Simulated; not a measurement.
InAs (zinc blende, F-43m), a = b = c = 6.087 Å, α = β = γ = 90.00°; the cell used has 2 atoms.

Relaxed with PBEsol.

Q: Decompose the optical modes at the zone centre into irreducible representations, and say which are infrared and Raman allowed.

A: Point group -43m: Γ_opt = T2. Infrared: T2. Raman: T2.

Q: Assign frequencies (DFPT, the unnamed program at the PBEsol level (PAW)).

A: T2 209 cm⁻¹.

Symmetry was held in the PBEsol relaxation. The measured gap is 0.44 eV (E0, Γ; static lattice; as given in arXiv:2302.06325), which this level misses. As this level gives no gap, phonon frequencies hold no LO–TO term and depend on the k-mesh and smearing (Fermi–Dirac, 0.1 eV here).

Potentials: the earlier of the program's two PAW sets. The files were generated under PBE; for other functionals the program regenerates the frozen cores, and for LDA and PBEsol the local potential too.
